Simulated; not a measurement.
InSb (zinc blende, F-43m), r²SCAN (plane waves, PAW), all energies at zero smearing, with the estimated change up to a 700 eV cutoff added, with one set of potentials and settings (totals compare only within such a set). Cell of 2 atoms (1 Sb, 1 In): -12111.442 eV.

```csv
element,reference phase,E (eV/atom)
Sb,"R-3m, 2 atoms in the cell",-6499.1272
In,"I4/mmm, 1 atoms in the cell",-5611.8204
```

Formation energy per atom, worked out: (-12111.442 − 1×(-6499.1272) − 1×(-5611.8204))/2 = -0.247 eV/atom (-24 kJ per mol of atoms), at 0 K, without zero-point energy or fitted corrections.

Measured, for comparison: ΔH_f (eV/atom) -0.16 [room temperature; 298 K; as given in Yubo Zhang, Daniil A. Kitchaev, Julia Yang et al., npj Computational Materials (2018), doi:10.1038/s41524-018-0065-z] against -0.25. The calculation is for a static lattice.

The cell was relaxed with r²SCAN under the symmetry of its start; of distortions, only those at the zone centre were tested. The references are the lowest solids computed at this level, not always the standard phases. Spin–orbit coupling is left out wherever it is not named.

Potentials: the later of the program's two PAW sets.
